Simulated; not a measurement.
# AlH2+ (triplet): wB97M-V, B2PLYP over a scan of the distance Al1–H2, cc-pVQZ

Aim: run AlH2+ (triplet) with these functionals over a scan of the distance Al1–H2, and hold them against the top wave-function level at the same points.

Computed with an electronic-structure code, Gaussian basis. Level: cc-pVQZ, all electrons in the functionals, frozen cores in the correlation of double hybrids and RPA.

The runs, in order: wB97M-V, B2PLYP, at 1.382 Å; 1.570 Å; 1.722 Å; 1.887 Å; 2.118 Å; 2.373 Å; 2.798 Å; 3.231 Å; 3.875 Å; 4.586 Å; 5.942 Å.

4 further runs of the same task are left out: 4 for a known fault of the program. Runs told in other sessions of the task aren't counted.

**1. The system**

The geometry derives from a PBE0/def2-TZVP stationary point (not a proven minimum). One bond is set to the value named and the two fragments are kept rigid.

3 atoms, charge 1, spin multiplicity 3.

Atoms are counted from 1 here; the program's logs count them from 0.

Bond lengths: Al1–H2 1.722 Å, Al1–H3 1.722 Å. Angles: H2–Al1–H3 63.0°.

No dispersion term is added; wB97M-V holds VV10 nonlocal correlation.

The geometry shown and the zero of energy belong to the point 1.722 Å. The yardstick, FCI, and other wave-function levels (R restricted, U unrestricted, valence and pair active spaces) come from earlier runs.

**2. wB97M-V, 1.382 Å**

in.yaml reads:

```yaml
crystal:
  periodic: [false, false, false]
  atoms:
    - {symbol: Al, position_ang: [0.000000, 0.006177, -0.092011]}
    - {symbol: H, position_ang: [0.000000, 0.728051, 1.086471]}
    - {symbol: H, position_ang: [0.000000, -0.893402, 1.376580]}
basis:
  gaussian: {orbitals: cc-pVQZ}
total_charge: 1
magnetization: {spin_polarized: true, initial_magnetization: 2}
hamiltonian: {xc: {name: wB97M-V}}
output: {orbitals: {seedname: orbitals}}
```

Launch:

```sh
> dft run in.yaml --threads 2 --pin off --events-out ev --progress --plain --max-ram 24576MiB --backend cuda --devices 0, --max-vram 18GiB
```

The log of the run (excerpt; [...] marks lines left out):

```text
Functional definition: wB97M-V
  name "wB97M-V"
  cite "Mardirossian & Head-Gordon, J. Chem. Phys. 144, 214110 (2016) doi:10.1063/1.4952647"
  cite "Becke, J. Chem. Phys. 107, 8554 (1997) doi:10.1063/1.475007"
  cite "Vydrov & Van Voorhis, J. Chem. Phys. 133, 244103 (2010) doi:10.1063/1.3521275"
  # Of w^i u^j: cxij and so on, Table III.
[...]
  gx(w, u) = 1 - cx + cx01*u + cx10*w
  gss(w, u) = css00 + css04*u^4 + css10*w + css20*w^2 + css43*w^4*u^3
  gos(w, u) = cos00 + cos10*w + (cos20 + cos21*u)*w^2 + (cos60 + cos61*u)*w^6
[...]
      + integral(e_c_pw_mod_opposite_spin*gos(b97_w_opposite, b97_u_opposite)) + vv10(b, c)
425 factors; their error is unknown
142 factors; integrals over basis functions are off by at most 2.4e-5 eV
[...]
mean field -6616.46667821 eV, -243.1506656221 hartree, gradient 6.7e-5 eV, S^2 2.004927; 0 other end points of the search recorded, 0 dependent functions left out
reference -6616.46672058 eV, -243.1506671789 hartree; 8, 6 occupied and 111, 113 virtual orbitals, 425 factors
Total energy: -6616.46672058 eV, -243.1506671789 hartree
```

Wall time 3.9 s (1 × H100 (card shared with other runs) with 2 threads of AMD EPYC 7R13, shared host); peak host memory 0.83 GiB.

From the report: ⟨S²⟩ of the determinant 2.005 (pure triplet: 2.00).

**3. wB97M-V, 1.570 Å**

in.yaml reads:

```yaml
crystal:
  periodic: [false, false, false]
  atoms:
    - {symbol: Al, position_ang: [0.000000, 0.002764, -0.097584]}
    - {symbol: H, position_ang: [0.000000, 0.822838, 1.241213]}
    - {symbol: H, position_ang: [0.000000, -0.896815, 1.371007]}
basis:
  gaussian: {orbitals: cc-pVQZ}
total_charge: 1
magnetization: {spin_polarized: true, initial_magnetization: 2}
hamiltonian: {xc: {name: wB97M-V}}
output: {forces: true, orbitals: {seedname: orbitals}}
```

The command is unchanged.

The log of the run (excerpt; [...] marks lines left out):

```text
Functional definition: wB97M-V
  name "wB97M-V"
  cite "Mardirossian & Head-Gordon, J. Chem. Phys. 144, 214110 (2016) doi:10.1063/1.4952647"
  cite "Becke, J. Chem. Phys. 107, 8554 (1997) doi:10.1063/1.475007"
  cite "Vydrov & Van Voorhis, J. Chem. Phys. 133, 244103 (2010) doi:10.1063/1.3521275"
  # Of w^i u^j: cxij and so on, Table III.
[...]
  gx(w, u) = 1 - cx + cx01*u + cx10*w
  gss(w, u) = css00 + css04*u^4 + css10*w + css20*w^2 + css43*w^4*u^3
  gos(w, u) = cos00 + cos10*w + (cos20 + cos21*u)*w^2 + (cos60 + cos61*u)*w^6
[...]
      + integral(e_c_pw_mod_opposite_spin*gos(b97_w_opposite, b97_u_opposite)) + vv10(b, c)
425 factors; their error is unknown
142 factors; integrals over basis functions are off by at most 2.5e-5 eV
[...]
mean field -6616.99552567 eV, -243.1701004078 hartree, gradient 6.7e-5 eV, S^2 2.006718; 0 other end points of the search recorded, 0 dependent functions left out
[...]
reference -6616.99556860 eV, -243.1701019853 hartree; 8, 6 occupied and 111, 113 virtual orbitals, 425 factors
Total energy: -6616.99556860 eV, -243.1701019853 hartree
Atom 0 at     0.000000     0.002764    -0.097584 Å, force     0.000000    -0.537983    -1.405135 eV/Å
Atom 1 at     0.000000     0.822838     1.241213 Å, force     0.000000     0.600550     1.149165 eV/Å
Atom 2 at     0.000000    -0.896815     1.371007 Å, force     0.000000    -0.062568     0.255969 eV/Å
Dipole moment:     0.000000    -0.023481    -0.062531 e Å
```

Wall time 3.5 s (1 × H100 (card shared with other runs) with 2 threads of AMD EPYC 7R13, shared host); peak host memory 0.83 GiB.

From the report: ⟨S²⟩ of the determinant 2.007 (pure triplet: 2.00).

**4. wB97M-V, 1.722 Å**

in.yaml reads:

```yaml
crystal:
  periodic: [false, false, false]
  atoms:
    - {symbol: Al, position_ang: [0.000000, 0.000000, -0.102095]}
    - {symbol: H, position_ang: [0.000000, 0.899579, 1.366496]}
    - {symbol: H, position_ang: [0.000000, -0.899579, 1.366496]}
basis:
  gaussian: {orbitals: cc-pVQZ}
total_charge: 1
magnetization: {spin_polarized: true, initial_magnetization: 2}
hamiltonian: {xc: {name: wB97M-V}}
output: {orbitals: {seedname: orbitals}}
```

Launched as before.

The log of the run (excerpt; [...] marks lines left out):

```text
Functional definition: wB97M-V
  name "wB97M-V"
  cite "Mardirossian & Head-Gordon, J. Chem. Phys. 144, 214110 (2016) doi:10.1063/1.4952647"
  cite "Becke, J. Chem. Phys. 107, 8554 (1997) doi:10.1063/1.475007"
  cite "Vydrov & Van Voorhis, J. Chem. Phys. 133, 244103 (2010) doi:10.1063/1.3521275"
  # Of w^i u^j: cxij and so on, Table III.
[...]
  gx(w, u) = 1 - cx + cx01*u + cx10*w
  gss(w, u) = css00 + css04*u^4 + css10*w + css20*w^2 + css43*w^4*u^3
  gos(w, u) = cos00 + cos10*w + (cos20 + cos21*u)*w^2 + (cos60 + cos61*u)*w^6
[...]
      + integral(e_c_pw_mod_opposite_spin*gos(b97_w_opposite, b97_u_opposite)) + vv10(b, c)
425 factors; their error is unknown
142 factors; integrals over basis functions are off by at most 3.0e-5 eV
[...]
mean field -6617.08484188 eV, -243.1733827179 hartree, gradient 3.9e-5 eV, S^2 2.008583; 0 other end points of the search recorded, 0 dependent functions left out
reference -6617.08488531 eV, -243.1733843138 hartree; 8, 6 occupied and 111, 113 virtual orbitals, 425 factors
Total energy: -6617.08488531 eV, -243.1733843138 hartree
```

It took 4.1 s on 1 × H100 (card shared with other runs) with 2 threads of AMD EPYC 7R13, shared host; peak host memory 0.82 GiB.

From the report: ⟨S²⟩ of the determinant 2.009 (pure triplet: 2.00).

**5. wB97M-V, 1.887 Å**

in.yaml reads:

```yaml
crystal:
  periodic: [false, false, false]
  atoms:
    - {symbol: Al, position_ang: [0.000000, -0.002992, -0.106980]}
    - {symbol: H, position_ang: [0.000000, 0.982664, 1.502135]}
    - {symbol: H, position_ang: [0.000000, -0.902571, 1.361611]}
basis:
  gaussian: {orbitals: cc-pVQZ}
total_charge: 1
magnetization: {spin_polarized: true, initial_magnetization: 2}
hamiltonian: {xc: {name: wB97M-V}}
output: {orbitals: {seedname: orbitals}}
```

Launched as before.

The log of the run (excerpt; [...] marks lines left out):

```text
Functional definition: wB97M-V
  name "wB97M-V"
  cite "Mardirossian & Head-Gordon, J. Chem. Phys. 144, 214110 (2016) doi:10.1063/1.4952647"
  cite "Becke, J. Chem. Phys. 107, 8554 (1997) doi:10.1063/1.475007"
  cite "Vydrov & Van Voorhis, J. Chem. Phys. 133, 244103 (2010) doi:10.1063/1.3521275"
  # Of w^i u^j: cxij and so on, Table III.
[...]
  gx(w, u) = 1 - cx + cx01*u + cx10*w
  gss(w, u) = css00 + css04*u^4 + css10*w + css20*w^2 + css43*w^4*u^3
  gos(w, u) = cos00 + cos10*w + (cos20 + cos21*u)*w^2 + (cos60 + cos61*u)*w^6
[...]
      + integral(e_c_pw_mod_opposite_spin*gos(b97_w_opposite, b97_u_opposite)) + vv10(b, c)
425 factors; their error is unknown
142 factors; integrals over basis functions are off by at most 4.2e-5 eV
[...]
mean field -6617.04357265 eV, -243.1718661017 hartree, gradient 4.8e-5 eV, S^2 2.010260; 0 other end points of the search recorded, 0 dependent functions left out
reference -6617.04361668 eV, -243.1718677199 hartree; 8, 6 occupied and 111, 113 virtual orbitals, 425 factors
Total energy: -6617.04361668 eV, -243.1718677199 hartree
```

Wall time 7.5 s (1 × H100 (card shared with other runs) with 2 threads of AMD EPYC 7R13, shared host); peak host memory 0.83 GiB.

From the report: ⟨S²⟩ of the determinant 2.010 (pure triplet: 2.00).

From 1.722 Å: +0.041 eV.

**6. wB97M-V, 2.118 Å**

in.yaml reads:

```yaml
crystal:
  periodic: [false, false, false]
  atoms:
    - {symbol: Al, position_ang: [0.000000, -0.007186, -0.113827]}
    - {symbol: H, position_ang: [0.000000, 1.099131, 1.692270]}
    - {symbol: H, position_ang: [0.000000, -0.906765, 1.354764]}
basis:
  gaussian: {orbitals: cc-pVQZ}
total_charge: 1
magnetization: {spin_polarized: true, initial_magnetization: 2}
hamiltonian: {xc: {name: wB97M-V}}
output: {orbitals: {seedname: orbitals}}
```

Launched as before.

The log of the run (excerpt; [...] marks lines left out):

```text
Functional definition: wB97M-V
  name "wB97M-V"
  cite "Mardirossian & Head-Gordon, J. Chem. Phys. 144, 214110 (2016) doi:10.1063/1.4952647"
  cite "Becke, J. Chem. Phys. 107, 8554 (1997) doi:10.1063/1.475007"
  cite "Vydrov & Van Voorhis, J. Chem. Phys. 133, 244103 (2010) doi:10.1063/1.3521275"
  # Of w^i u^j: cxij and so on, Table III.
[...]
  gx(w, u) = 1 - cx + cx01*u + cx10*w
  gss(w, u) = css00 + css04*u^4 + css10*w + css20*w^2 + css43*w^4*u^3
  gos(w, u) = cos00 + cos10*w + (cos20 + cos21*u)*w^2 + (cos60 + cos61*u)*w^6
[...]
      + integral(e_c_pw_mod_opposite_spin*gos(b97_w_opposite, b97_u_opposite)) + vv10(b, c)
425 factors; their error is unknown
142 factors; integrals over basis functions are off by at most 5.3e-5 eV
[...]
mean field -6616.93309475 eV, -243.1678061138 hartree, gradient 2.0e-5 eV, S^2 2.011071; 0 other end points of the search recorded, 0 dependent functions left out
reference -6616.93313957 eV, -243.1678077609 hartree; 8, 6 occupied and 111, 113 virtual orbitals, 425 factors
Total energy: -6616.93313957 eV, -243.1678077609 hartree
```

Run time: 6 s. Hardware: 1 × H100 (card shared with other runs) with 2 threads of AMD EPYC 7R13, shared host; peak host memory 0.82 GiB.

From the report: ⟨S²⟩ of the determinant 2.011 (pure triplet: 2.00).

From 1.722 Å: +0.152 eV.

**7. wB97M-V, 2.373 Å**

in.yaml reads:

```yaml
crystal:
  periodic: [false, false, false]
  atoms:
    - {symbol: Al, position_ang: [0.000000, -0.011816, -0.121385]}
    - {symbol: H, position_ang: [0.000000, 1.227698, 1.902160]}
    - {symbol: H, position_ang: [0.000000, -0.911395, 1.347206]}
basis:
  gaussian: {orbitals: cc-pVQZ}
total_charge: 1
magnetization: {spin_polarized: true, initial_magnetization: 2}
hamiltonian: {xc: {name: wB97M-V}}
output: {orbitals: {seedname: orbitals}}
```

The command is unchanged.

The log of the run (excerpt; [...] marks lines left out):

```text
Functional definition: wB97M-V
  name "wB97M-V"
  cite "Mardirossian & Head-Gordon, J. Chem. Phys. 144, 214110 (2016) doi:10.1063/1.4952647"
  cite "Becke, J. Chem. Phys. 107, 8554 (1997) doi:10.1063/1.475007"
  cite "Vydrov & Van Voorhis, J. Chem. Phys. 133, 244103 (2010) doi:10.1063/1.3521275"
  # Of w^i u^j: cxij and so on, Table III.
[...]
  gx(w, u) = 1 - cx + cx01*u + cx10*w
  gss(w, u) = css00 + css04*u^4 + css10*w + css20*w^2 + css43*w^4*u^3
  gos(w, u) = cos00 + cos10*w + (cos20 + cos21*u)*w^2 + (cos60 + cos61*u)*w^6
[...]
      + integral(e_c_pw_mod_opposite_spin*gos(b97_w_opposite, b97_u_opposite)) + vv10(b, c)
425 factors; their error is unknown
142 factors; integrals over basis functions are off by at most 5.9e-5 eV
[...]
mean field -6616.85408815 eV, -243.1649026747 hartree, gradient 5.3e-5 eV, S^2 2.010828; 0 other end points of the search recorded, 0 dependent functions left out
reference -6616.85413374 eV, -243.1649043500 hartree; 8, 6 occupied and 111, 113 virtual orbitals, 425 factors
Total energy: -6616.85413374 eV, -243.1649043500 hartree
```

It took 2.7 s on 1 × H100 (card shared with other runs) with 2 threads of AMD EPYC 7R13, shared host; peak host memory 0.81 GiB.

From the report: ⟨S²⟩ of the determinant 2.011 (pure triplet: 2.00).

From 1.722 Å: +0.231 eV.

**8. wB97M-V, 2.798 Å**

in.yaml reads:

```yaml
crystal:
  periodic: [false, false, false]
  atoms:
    - {symbol: Al, position_ang: [0.000000, -0.019532, -0.133983]}
    - {symbol: H, position_ang: [0.000000, 1.441976, 2.251976]}
    - {symbol: H, position_ang: [0.000000, -0.919111, 1.334608]}
basis:
  gaussian: {orbitals: cc-pVQZ}
total_charge: 1
magnetization: {spin_polarized: true, initial_magnetization: 2}
hamiltonian: {xc: {name: wB97M-V}}
output: {orbitals: {seedname: orbitals}}
```

Same command.

The log of the run (excerpt; [...] marks lines left out):

```text
Functional definition: wB97M-V
  name "wB97M-V"
  cite "Mardirossian & Head-Gordon, J. Chem. Phys. 144, 214110 (2016) doi:10.1063/1.4952647"
  cite "Becke, J. Chem. Phys. 107, 8554 (1997) doi:10.1063/1.475007"
  cite "Vydrov & Van Voorhis, J. Chem. Phys. 133, 244103 (2010) doi:10.1063/1.3521275"
  # Of w^i u^j: cxij and so on, Table III.
[...]
  gx(w, u) = 1 - cx + cx01*u + cx10*w
  gss(w, u) = css00 + css04*u^4 + css10*w + css20*w^2 + css43*w^4*u^3
  gos(w, u) = cos00 + cos10*w + (cos20 + cos21*u)*w^2 + (cos60 + cos61*u)*w^6
[...]
      + integral(e_c_pw_mod_opposite_spin*gos(b97_w_opposite, b97_u_opposite)) + vv10(b, c)
425 factors; their error is unknown
142 factors; integrals over basis functions are off by at most 6.3e-5 eV
[...]
mean field -6616.79159623 eV, -243.1626061389 hartree, gradient 8.2e-5 eV, S^2 2.010344; 0 other end points of the search recorded, 0 dependent functions left out
reference -6616.79164335 eV, -243.1626078708 hartree; 8, 6 occupied and 111, 113 virtual orbitals, 425 factors
Total energy: -6616.79164335 eV, -243.1626078708 hartree
```

It took 8 s on 1 × H100 (card shared with other runs) with 2 threads of AMD EPYC 7R13, shared host; peak host memory 0.82 GiB.

From the report: ⟨S²⟩ of the determinant 2.010 (pure triplet: 2.00).

From 1.722 Å: +0.293 eV.

**9. wB97M-V, 3.231 Å**

in.yaml reads:

```yaml
crystal:
  periodic: [false, false, false]
  atoms:
    - {symbol: Al, position_ang: [0.000000, -0.027394, -0.146817]}
    - {symbol: H, position_ang: [0.000000, 1.660288, 2.608376]}
    - {symbol: H, position_ang: [0.000000, -0.926973, 1.321774]}
basis:
  gaussian: {orbitals: cc-pVQZ}
total_charge: 1
magnetization: {spin_polarized: true, initial_magnetization: 2}
hamiltonian: {xc: {name: wB97M-V}}
output: {orbitals: {seedname: orbitals}}
```

Same command.

The log of the run (excerpt; [...] marks lines left out):

```text
Functional definition: wB97M-V
  name "wB97M-V"
  cite "Mardirossian & Head-Gordon, J. Chem. Phys. 144, 214110 (2016) doi:10.1063/1.4952647"
  cite "Becke, J. Chem. Phys. 107, 8554 (1997) doi:10.1063/1.475007"
  cite "Vydrov & Van Voorhis, J. Chem. Phys. 133, 244103 (2010) doi:10.1063/1.3521275"
  # Of w^i u^j: cxij and so on, Table III.
[...]
  gx(w, u) = 1 - cx + cx01*u + cx10*w
  gss(w, u) = css00 + css04*u^4 + css10*w + css20*w^2 + css43*w^4*u^3
  gos(w, u) = cos00 + cos10*w + (cos20 + cos21*u)*w^2 + (cos60 + cos61*u)*w^6
[...]
      + integral(e_c_pw_mod_opposite_spin*gos(b97_w_opposite, b97_u_opposite)) + vv10(b, c)
425 factors; their error is unknown
142 factors; integrals over basis functions are off by at most 6.3e-5 eV
[...]
mean field -6616.75586662 eV, -243.1612931002 hartree, gradient 5.1e-5 eV, S^2 2.010389; 0 other end points of the search recorded, 0 dependent functions left out
reference -6616.75591544 eV, -243.1612948942 hartree; 8, 6 occupied and 111, 113 virtual orbitals, 425 factors
Total energy: -6616.75591544 eV, -243.1612948942 hartree
```

Wall time 12 s (1 × H100 (card shared with other runs) with 2 threads of AMD EPYC 7R13, shared host); peak host memory 0.83 GiB.

From the report: ⟨S²⟩ of the determinant 2.010 (pure triplet: 2.00).

From 1.722 Å: +0.329 eV.

**10. wB97M-V, 3.875 Å**

in.yaml reads:

```yaml
crystal:
  periodic: [false, false, false]
  atoms:
    - {symbol: Al, position_ang: [0.000000, -0.039087, -0.165906]}
    - {symbol: H, position_ang: [0.000000, 1.984982, 3.138450]}
    - {symbol: H, position_ang: [0.000000, -0.938666, 1.302685]}
basis:
  gaussian: {orbitals: cc-pVQZ}
total_charge: 1
magnetization: {spin_polarized: true, initial_magnetization: 2}
hamiltonian: {xc: {name: wB97M-V}}
output: {forces: true, orbitals: {seedname: orbitals}}
```

Launched as before.

The log of the run (excerpt; [...] marks lines left out):

```text
Functional definition: wB97M-V
  name "wB97M-V"
  cite "Mardirossian & Head-Gordon, J. Chem. Phys. 144, 214110 (2016) doi:10.1063/1.4952647"
  cite "Becke, J. Chem. Phys. 107, 8554 (1997) doi:10.1063/1.475007"
  cite "Vydrov & Van Voorhis, J. Chem. Phys. 133, 244103 (2010) doi:10.1063/1.3521275"
  # Of w^i u^j: cxij and so on, Table III.
[...]
  gx(w, u) = 1 - cx + cx01*u + cx10*w
  gss(w, u) = css00 + css04*u^4 + css10*w + css20*w^2 + css43*w^4*u^3
  gos(w, u) = cos00 + cos10*w + (cos20 + cos21*u)*w^2 + (cos60 + cos61*u)*w^6
[...]
      + integral(e_c_pw_mod_opposite_spin*gos(b97_w_opposite, b97_u_opposite)) + vv10(b, c)
425 factors; their error is unknown
142 factors; integrals over basis functions are off by at most 6.3e-5 eV
[...]
mean field -6616.73400321 eV, -243.1604896345 hartree, gradient 8.4e-5 eV, S^2 2.010405; 0 other end points of the search recorded, 0 dependent functions left out
[...]
reference -6616.73405477 eV, -243.1604915294 hartree; 8, 6 occupied and 111, 113 virtual orbitals, 425 factors
Total energy: -6616.73405477 eV, -243.1604915294 hartree
Atom 0 at     0.000000    -0.039087    -0.165906 Å, force    -0.000000    -0.366753     0.668499 eV/Å
Atom 1 at     0.000000     1.984982     3.138450 Å, force     0.000000    -0.003256    -0.023514 eV/Å
Atom 2 at     0.000000    -0.938666     1.302685 Å, force     0.000000     0.370009    -0.644985 eV/Å
Dipole moment:    -0.000000    -0.035927    -0.264486 e Å
```

Wall time 8.5 s (1 × H100 (card shared with other runs) with 2 threads of AMD EPYC 7R13, shared host); peak host memory 0.84 GiB.

From the report: ⟨S²⟩ of the determinant 2.010 (pure triplet: 2.00).

From 1.722 Å: +0.351 eV.

**11. wB97M-V, 4.586 Å**

in.yaml reads:

```yaml
crystal:
  periodic: [false, false, false]
  atoms:
    - {symbol: Al, position_ang: [0.000000, -0.051996, -0.186981]}
    - {symbol: H, position_ang: [0.000000, 2.343457, 3.723672]}
    - {symbol: H, position_ang: [0.000000, -0.951575, 1.281610]}
basis:
  gaussian: {orbitals: cc-pVQZ}
total_charge: 1
magnetization: {spin_polarized: true, initial_magnetization: 2}
hamiltonian: {xc: {name: wB97M-V}}
output: {forces: true, orbitals: {seedname: orbitals}}
```

Launched as before.

The log of the run (excerpt; [...] marks lines left out):

```text
Functional definition: wB97M-V
  name "wB97M-V"
  cite "Mardirossian & Head-Gordon, J. Chem. Phys. 144, 214110 (2016) doi:10.1063/1.4952647"
  cite "Becke, J. Chem. Phys. 107, 8554 (1997) doi:10.1063/1.475007"
  cite "Vydrov & Van Voorhis, J. Chem. Phys. 133, 244103 (2010) doi:10.1063/1.3521275"
  # Of w^i u^j: cxij and so on, Table III.
[...]
  gx(w, u) = 1 - cx + cx01*u + cx10*w
  gss(w, u) = css00 + css04*u^4 + css10*w + css20*w^2 + css43*w^4*u^3
  gos(w, u) = cos00 + cos10*w + (cos20 + cos21*u)*w^2 + (cos60 + cos61*u)*w^6
[...]
      + integral(e_c_pw_mod_opposite_spin*gos(b97_w_opposite, b97_u_opposite)) + vv10(b, c)
425 factors; their error is unknown
142 factors; integrals over basis functions are off by at most 6.4e-5 eV
[...]
mean field -6616.72100963 eV, -243.1600121293 hartree, gradient 6.6e-5 eV, S^2 2.010368; 0 other end points of the search recorded, 0 dependent functions left out
[...]
reference -6616.72106374 eV, -243.1600141179 hartree; 8, 6 occupied and 111, 113 virtual orbitals, 425 factors
Total energy: -6616.72106374 eV, -243.1600141179 hartree
Atom 0 at     0.000000    -0.051996    -0.186981 Å, force    -0.000000    -0.375246     0.645124 eV/Å
Atom 1 at     0.000000     2.343457     3.723672 Å, force    -0.000000    -0.006636    -0.013799 eV/Å
Atom 2 at     0.000000    -0.951575     1.281610 Å, force     0.000000     0.381881    -0.631324 eV/Å
Dipole moment:     0.000000    -0.075514    -0.329861 e Å
```

It took 5 s on 1 × H100 (card shared with other runs) with 2 threads of AMD EPYC 7R13, shared host; peak host memory 0.84 GiB.

From the report: ⟨S²⟩ of the determinant 2.010 (pure triplet: 2.00).

From 1.722 Å: +0.364 eV.

**12. wB97M-V, 5.942 Å**

in.yaml reads:

```yaml
crystal:
  periodic: [false, false, false]
  atoms:
    - {symbol: Al, position_ang: [0.000000, -0.076616, -0.227174]}
    - {symbol: H, position_ang: [0.000000, 3.027130, 4.839790]}
    - {symbol: H, position_ang: [0.000000, -0.976195, 1.241417]}
basis:
  gaussian: {orbitals: cc-pVQZ}
total_charge: 1
magnetization: {spin_polarized: true, initial_magnetization: 2}
hamiltonian: {xc: {name: wB97M-V}}
output: {orbitals: {seedname: orbitals}}
```

Launched as before.

The log of the run (excerpt; [...] marks lines left out):

```text
Functional definition: wB97M-V
  name "wB97M-V"
  cite "Mardirossian & Head-Gordon, J. Chem. Phys. 144, 214110 (2016) doi:10.1063/1.4952647"
  cite "Becke, J. Chem. Phys. 107, 8554 (1997) doi:10.1063/1.475007"
  cite "Vydrov & Van Voorhis, J. Chem. Phys. 133, 244103 (2010) doi:10.1063/1.3521275"
  # Of w^i u^j: cxij and so on, Table III.
[...]
  gx(w, u) = 1 - cx + cx01*u + cx10*w
  gss(w, u) = css00 + css04*u^4 + css10*w + css20*w^2 + css43*w^4*u^3
  gos(w, u) = cos00 + cos10*w + (cos20 + cos21*u)*w^2 + (cos60 + cos61*u)*w^6
[...]
      + integral(e_c_pw_mod_opposite_spin*gos(b97_w_opposite, b97_u_opposite)) + vv10(b, c)
425 factors; their error is unknown
142 factors; integrals over basis functions are off by at most 6.5e-5 eV
[...]
mean field -6616.70786274 eV, -243.1595289899 hartree, gradient 6.0e-5 eV, S^2 2.010346; 0 other end points of the search recorded, 0 dependent functions left out
reference -6616.70792145 eV, -243.1595311476 hartree; 8, 6 occupied and 111, 113 virtual orbitals, 425 factors
Total energy: -6616.70792145 eV, -243.1595311476 hartree
```

It took 3.5 s on 1 × H100 (card shared with other runs) with 2 threads of AMD EPYC 7R13, shared host; peak host memory 0.83 GiB.

From the report: ⟨S²⟩ of the determinant 2.010 (pure triplet: 2.00).

From 1.722 Å: +0.377 eV.

(Continued in part 2 of 2.)
